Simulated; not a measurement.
# CHP (singlet): one geometry, many settings at scale of all distances = 1.000, part 2 of 2

Gaussian basis; the settings change from run to run.

## Step 8: CCSD(T) on RHF/def2-SVP

Input file in.yaml:

```yaml
crystal:
  periodic: [false, false, false]
  atoms:
    - {symbol: C, position_ang: [0.000000, 0.000000, 0.152400]}
    - {symbol: P, position_ang: [0.000000, 0.000000, -1.378200]}
    - {symbol: H, position_ang: [0.000000, 0.000000, 1.225800]}
basis:
  gaussian: {orbitals: def2-SVP}
magnetization: {spin_polarized: false}
hamiltonian: {pseudopotentials: {relativity: none}}
correlation: {method: ccsd_t, electrons: valence}
accuracy: high
output: {forces: true}
```

On the command line:

```
> dft run in.yaml --threads 1 --pin off --events-out ev --progress --plain --max-ram 2393MiB
```

What it wrote:

```text
Functional definition: HF
  name "HF"
  cite "Fock, Z. Phys. 61, 126 (1930) doi:10.1007/BF01340294"
  parent pbe
  exchange = exact_x
  correlation = 0
666 factors; integrals over basis functions are off by at most 3.5e-9 eV
mean field evaluation 1: about -10311.7829 eV, gradient 1.7e1 eV
mean field evaluation 2: about -10311.7918 eV, gradient 1.7e1 eV
mean field evaluation 4: about -10312.7068 eV, gradient 2.5e0 eV
mean field evaluation 8: about -10312.7314 eV, gradient 2.0e-5 eV
mean field evaluation 16: about -10312.6979 eV, gradient 2.5e0 eV
mean field -10312.73136984 eV, -378.9858876211 hartree, gradient 1.7e-8 eV, S^2 0.000000; 0 other end points of the search recorded, 0 dependent functions left out; unrestricted orbitals would lower it
6 core orbitals not correlated: weight in the atoms' cores, before any rotation towards them, 1.000 or more for the frozen orbitals, at most 0.000 for the correlated occupied ones
reference -10312.73136984 eV, -378.9858876211 hartree; 5, 5 occupied and 26, 26 virtual orbitals, 666 factors
second order -6.69712400 eV of doubles, -0.00000000 eV of singles
cycle   1  -6.74712749 eV  change   -5.0e-2 eV  update   8.9e-2
cycle   2  -7.04135428 eV  change   -2.9e-1 eV  update   3.0e-2
cycle   3  -7.11290323 eV  change   -7.2e-2 eV  update   1.4e-2
cycle   4  -7.12462392 eV  change   -1.2e-2 eV  update   4.7e-3
cycle   5  -7.12689004 eV  change   -2.3e-3 eV  update   1.6e-3
cycle   6  -7.12676107 eV  change    1.3e-4 eV  update   4.3e-4
cycle   7  -7.12706519 eV  change   -3.0e-4 eV  update   8.9e-5
cycle   8  -7.12705922 eV  change    6.0e-6 eV  update   2.2e-5
cycle   9  -7.12704118 eV  change    1.8e-5 eV  update   5.7e-6
cycle  10  -7.12704623 eV  change   -5.1e-6 eV  update   1.4e-6
cycle  11  -7.12704634 eV  change   -1.1e-7 eV  update   4.5e-7
cycle  12  -7.12704643 eV  change   -9.1e-8 eV  update   1.4e-7
cycle  13  -7.12704654 eV  change   -1.1e-7 eV  update   4.5e-8
cycle  14  -7.12704648 eV  change    5.8e-8 eV  update   2.8e-8
cycle  15  -7.12704691 eV  change   -4.3e-7 eV  update   8.5e-8
cycle  16  -7.12704688 eV  change    3.4e-8 eV  update   2.5e-8
cycle  17  -7.12704690 eV  change   -2.5e-8 eV  update   8.0e-9
cycle  18  -7.12704690 eV  change    1.2e-9 eV  update   3.2e-9
cycle  19  -7.12704690 eV  change   -2.0e-9 eV  update   1.0e-9
cycle  20  -7.12704690 eV  change  -3.9e-10 eV  update  3.4e-10
perturbative correction -0.36937158 eV, -0.0135741551 hartree
the calculation of the forces begins
Total energy: -10320.22778832 eV, -379.2613759190 hartree
Atom 0 at     0.000000     0.000000     0.152400 Å, force    -0.000000    -0.000000     1.343771 eV/Å
Atom 1 at     0.000000     0.000000    -1.378200 Å, force    -0.000000     0.000000    -1.771465 eV/Å
Atom 2 at     0.000000     0.000000     1.225800 Å, force     0.000000    -0.000000     0.427694 eV/Å
Dipole moment:     0.000000    -0.000000     0.105351 e Å
```

Wall time 1.2 s (1 thread of Arm Neoverse V1, shared host).

From the report: correlation -7.4964 eV; T1 0.016; largest double amplitude 0.12.

## Step 9: CCSD(T)/STO-3G

Edit in.yaml of step 8 so:

```diff
@@ -7,7 +7,6 @@
 basis:
-  gaussian: {orbitals: def2-SVP}
+  gaussian: {orbitals: STO-3G}
 magnetization: {spin_polarized: false}
-hamiltonian: {pseudopotentials: {relativity: none}}
+hamiltonian: {xc: {name: PBE0}}
 correlation: {method: ccsd_t, electrons: valence}
-accuracy: high
 output: {forces: true}
```

Same command.

What it wrote:

```text
Functional definition: PBE0
  name "PBE0"
  cite "Adamo & Barone, J. Chem. Phys. 110, 6158 (1999) doi:10.1063/1.478522"
  cite "Perdew, Burke & Ernzerhof, Phys. Rev. Lett. 77, 3865 (1996) doi:10.1103/PhysRevLett.77.3865"
  parent pbe
  parameter a = 0.25
  parameter kappa = 0.804
  parameter beta = 0.06672455060314922
  exchange = (1 - a)*pbe_x(kappa = kappa, mu = beta*pi^2/3) + a*exact_x
  correlation = pbe_c(beta = beta)
169 factors; integrals over basis functions are off by at most 2.3e-5 eV
mean field evaluation 1: about -10215.7895 eV, gradient 2.1e1 eV
mean field evaluation 2: about -10215.7692 eV, gradient 2.1e1 eV
mean field evaluation 4: about -10216.9908 eV, gradient 2.6e0 eV
mean field evaluation 8: about -10217.0101 eV, gradient 1.0e-3 eV
mean field -10217.01013903 eV, -375.4681972713 hartree, gradient 1.1e-7 eV, S^2 0.000000; 0 other end points of the search recorded, 0 dependent functions left out
6 core orbitals not correlated: weight in the atoms' cores, before any rotation towards them, 1.000 or more for the frozen orbitals, at most 0.000 for the correlated occupied ones
reference -10198.62085993 eV, -374.7924037291 hartree; 5, 5 occupied and 4, 4 virtual orbitals, 169 factors
second order -4.50294721 eV of doubles, -0.02393248 eV of singles
cycle   1  -4.14159228 eV  change    3.8e-1 eV  update   7.6e-2
cycle   2  -4.33557696 eV  change   -1.9e-1 eV  update   3.4e-2
cycle   3  -4.48928506 eV  change   -1.5e-1 eV  update   2.2e-2
cycle   4  -4.52319713 eV  change   -3.4e-2 eV  update   6.1e-3
cycle   5  -4.52578534 eV  change   -2.6e-3 eV  update   1.0e-3
cycle   6  -4.52493077 eV  change    8.5e-4 eV  update   2.9e-4
cycle   7  -4.52536216 eV  change   -4.3e-4 eV  update   8.1e-5
cycle   8  -4.52532591 eV  change    3.6e-5 eV  update   1.4e-5
cycle   9  -4.52530714 eV  change    1.9e-5 eV  update   3.4e-6
cycle  10  -4.52531348 eV  change   -6.3e-6 eV  update   9.6e-7
perturbative correction -0.03841105 eV, -0.0014115802 hartree
WARN: the results are in doubt because among natural orbitals full CI differs from the method by -0.087 eV
the calculation of the forces begins
mean field evaluation 16: about -10198.6165 eV, gradient 7.7e0 eV
Total energy: -10203.18458447 eV, -374.9601175123 hartree
Atom 0 at     0.000000     0.000000     0.152400 Å, force     0.000000     0.000000    -0.928095 eV/Å
Atom 1 at     0.000000     0.000000    -1.378200 Å, force     0.000000    -0.000000    -0.026982 eV/Å
Atom 2 at     0.000000     0.000000     1.225800 Å, force    -0.000000     0.000000     0.955077 eV/Å
Dipole moment:     0.000000     0.000000     0.011614 e Å
In doubt: among natural orbitals full CI differs from the method by -0.087 eV
```

Wall time 0.66 s (1 thread of Arm Neoverse V1, shared host).

From the report: correlation -4.5637 eV; T1 0.005; largest double amplitude 0.18. The orbitals are Kohn-Sham ones, so correlation energy and T1 don't compare with those on Hartree-Fock orbitals. The program marks this result as in doubt; its last lines say why.

## Step 10: MRCISD+Q(2,2)/6-31G*

Input file in.yaml:

```yaml
crystal:
  periodic: [false, false, false]
  atoms:
    - {symbol: C, position_ang: [0.000000, 0.000000, 0.152400]}
    - {symbol: P, position_ang: [0.000000, 0.000000, -1.378200]}
    - {symbol: H, position_ang: [0.000000, 0.000000, 1.225800]}
basis:
  gaussian: {orbitals: "6-31G*"}
correlation: {method: fic_mrcisd_q, electrons: valence, active_space: {window: {electrons: 2, orbitals: 2}}}
accuracy: high
scf: {lower_state_search: off}
```

Launched as before.

What it wrote:

```text
Functional definition: HF
  name "HF"
  cite "Fock, Z. Phys. 61, 126 (1930) doi:10.1007/BF01340294"
  parent pbe
  exchange = exact_x
  correlation = 0
these checks for a lower state are left out or cut short: stability, starts, cluster_reference, orbital_swaps, neighbouring_geometries, increment
645 factors; integrals over basis functions are off by at most 3.5e-9 eV
mean field evaluation 1: about -10315.2970 eV, gradient 1.5e1 eV
mean field evaluation 2: about -10315.3069 eV, gradient 1.5e1 eV
mean field evaluation 4: about -10315.9399 eV, gradient 3.1e0 eV
mean field evaluation 8: about -10315.9694 eV, gradient 2.0e-5 eV
mean field -10315.96937248 eV, -379.1048820235 hartree, gradient 2.6e-8 eV, S^2 0.000000; 0 other end points of the search recorded, 0 dependent functions left out
reference -10315.96937248 eV, -379.1048820235 hartree; 11, 11 occupied and 25, 25 virtual orbitals, 645 factors
state -10316.64984326 eV, -379.1298888635 hartree
contracted CI cycle   1: correlation 0.00000000 eV, 0.0000000000 hartree, residual 2.02e1 eV
contracted CI cycle   2: correlation -5.53035258 eV, -0.2032367086 hartree, residual 4.14e0 eV
contracted CI cycle   3: correlation -5.82156384 eV, -0.2139385250 hartree, residual 1.08e0 eV
contracted CI cycle   4: correlation -5.84382574 eV, -0.2147566348 hartree, residual 3.40e-1 eV
contracted CI cycle   5: correlation -5.84614077 eV, -0.2148417108 hartree, residual 1.06e-1 eV
contracted CI cycle   6: correlation -5.84635936 eV, -0.2148497437 hartree, residual 2.97e-2 eV
contracted CI cycle   7: correlation -5.84637571 eV, -0.2148503445 hartree, residual 8.57e-3 eV
contracted CI cycle   8: correlation -5.84637721 eV, -0.2148503995 hartree, residual 2.73e-3 eV
contracted CI cycle   9: correlation -5.84637737 eV, -0.2148504057 hartree, residual 9.94e-4 eV
contracted CI cycle  10: correlation -5.84637739 eV, -0.2148504064 hartree, residual 3.42e-4 eV
contracted CI cycle  11: correlation -5.84637740 eV, -0.2148504065 hartree, residual 1.20e-4 eV
contracted CI cycle  12: correlation -5.84637740 eV, -0.2148504065 hartree, residual 3.72e-5 eV
contracted CI cycle  13: correlation -5.84637740 eV, -0.2148504065 hartree, residual 1.18e-5 eV
contracted CI cycle  14: correlation -5.84637740 eV, -0.2148504065 hartree, residual 4.06e-6 eV
state -10316.64984326 eV, -379.1298888635 hartree; corrected -10323.14587912 eV, -379.3686137782 hartree
Total energy: -10323.14587912 eV, -379.3686137782 hartree
Checks for a lower state left out: stability, starts, cluster_reference, orbital_swaps, neighbouring_geometries, increment
```

It took 0.72 s on 1 thread of Arm Neoverse V1, shared host.

From the report: 4 determinants; active occupations 1.91, 0.09.

## Step 11: All runs side by side

Where basis and cores are those of an earlier FCI/6-31G run (-10319.5460 eV), and the state is the same kind, the miss against it is given. † marks a result that the program doubts.

```tsv
level	correlated	functions	energy (eV)	from FCI (meV)	time
CASSCF(4,4)/6-31G		24	-10316.6275	2918.5	0.33 s
MP2 on RHF/def2-mTZVP	all	44	-10324.7964		0.24 s
CASCI(2,3)/6-31G †		24	-10315.1267	4419.3	0.12 s
BCCD(T) on RHF/6-31G (relativity set)	outside noble gas	24	-10339.8184		0.54 s
MRCISD+Q(6,3)/6-31G †	all	24	-10319.5322		0.69 s
BCCD on UHF/6-31G	valence	24	-10319.3097	236.3	0.72 s
CCSD(T) on RHF/def2-SVP	valence	37	-10320.2278		1.2 s
CCSD(T)/STO-3G (on PBE0 orbitals) †	valence	15	-10203.1846		0.66 s
MRCISD+Q(2,2)/6-31G*	valence	36	-10323.1459		0.72 s
```

## Step 12: Summary of results

The summary covers parts 1 to 2.

| quantity | value |
| --- | --- |
| runs | 9 |
| quickest | CASCI(2,3)/6-31G †, 0.12 s |
| slowest | CCSD(T) on RHF/def2-SVP, 1.2 s |

What this shows: Total energies in different bases, with other cores or another treatment of relativity can't be set against each other. CCSD(T) on RHF/def2-SVP took 10 times as long as CASCI(2,3)/6-31G †; the jobs differ in more than the method. Hartree-Fock, CASSCF and CASCI lack dynamic correlation by design.
